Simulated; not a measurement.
# SiPH₂ (doublet): inputs that go wrong

2 inputs are run for SiPH₂ (doublet) as typed; the log has to tell whether the result can be used and what must change.

Computed with an electronic-structure code, Gaussian basis. Level: the settings change from run to run.

24 further runs of the same task are left out: 8 that didn't finish, 16 set aside as unsound or not needed.

## 1. The geometry

The geometry is a PBE0/def2-TZVP stationary point (not a proven minimum) of the parent state, kept for this charge and spin.

4 atoms, charge 0, spin multiplicity 2.

Atoms are counted from 1 here; the program's logs count them from 0.

Bond lengths: Si1–P2 2.275 Å, Si1–H3 1.499 Å, P2–H4 1.427 Å. Angles: P2–Si1–H3 115.3°, Si1–P2–H4 96.5°.

## 2. Try 1

Contents of in.yaml:

```yaml
crystal:
  periodic: [false, false, false]
  atoms:
    - {symbol: Si, position_ang: [-0.059994, -0.083342, 1.179230]}
    - {symbol: P, position_ang: [0.000332, 0.090462, -1.088224]}
    - {symbol: H, position_ang: [0.995175, 0.691262, 1.910267]}
    - {symbol: H, position_ang: [0.666308, -1.148881, -1.327757]}
basis:
  gaussian: {orbitals: STO-3G}
magnetization: {spin_polarized: false, initial_magnetization: 1}
correlation: {method: fic_mrcisd_q, electrons: outside_noble_gas, active_space: {window: {electrons: 3, orbitals: 3}, states: [{multiplicity: 2, weights: [1, 1]}], root: 5}}
```

Launch:

```
$ dft run in.yaml --threads 1 --pin off --events-out ev --progress --plain --max-ram 2393MiB
```

The program printed:

```text
Error: the active space averages no state 5, counted from zero
```

Run time: 0.03 s. Hardware: 1 thread of Arm Neoverse V1, shared host.

Diagnosis: The run was refused. The root asked for lies beyond the states averaged. Fix: average more states or name a lower root.

## 3. Try 2

Contents of in.yaml:

```yaml
crystal:
  periodic: [false, false, false]
  atoms:
    - {symbol: Si, position_ang: [-0.059994, -0.083342, 1.179230]}
    - {symbol: P, position_ang: [0.000332, 0.090462, -1.088224]}
    - {symbol: H, position_ang: [0.995175, 0.691262, 1.910267]}
    - {symbol: H, position_ang: [0.666308, -1.148881, -1.327757]}
basis:
  gaussian: {orbitals: STO-3G}
magnetization: {spin_polarized: false, initial_magnetization: 1}
correlation: {method: fic_mrcisd_q, electrons: all, active_space: {window: {electrons: 2, orbitals: 1}}}
```

Launched as before.

The program printed:

```text
Functional definition: HF
  name "HF"
  cite "Fock, Z. Phys. 61, 126 (1930) doi:10.1007/BF01340294"
  parent pbe
  exchange = exact_x
  correlation = 0
213 factors; integrals over basis functions are off by at most 3.8e-5 eV
mean field evaluation 1: about -16965.9675 eV, gradient 1.3e1 eV
mean field evaluation 2: about -16965.9836 eV, gradient 1.3e1 eV
mean field evaluation 4: about -16967.7077 eV, gradient 1.9e0 eV
mean field evaluation 8: about -16967.8134 eV, gradient 5.9e-4 eV
mean field evaluation 16: about -16966.9262 eV, gradient 7.3e0 eV
mean field -16967.81299305 eV, -623.5556262979 hartree, gradient 6.2e-6 eV, S^2 0.750000; 3 other end points of the search recorded, 0 dependent functions left out
reference -16967.81299305 eV, -623.5556262979 hartree; 16, 15 occupied and 4, 5 virtual orbitals, 213 factors
Error: 2 electrons in 1 orbitals form no window around the highest filled level of the reference
```

Wall time 0.18 s (1 thread of Arm Neoverse V1, shared host).

**Diagnosis.** The run stopped with an error. The active window can't be built from these electrons and orbitals. Fix: choose counts that fit the spin, the electrons and the basis.

## 4. How the runs ended

| try | level | ended | cause | time |
| --- | --- | --- | --- | --- |
| 1 | MRCISD+Q(3,3)/STO-3G | refused | the root asked for lies beyond the states averaged | 0.03 s |
| 2 | MRCISD+Q(2,1)/STO-3G | stopped by an error | the active window can't be built from these electrons and orbitals | 0.18 s |

1 refused, 1 stopped by an error.
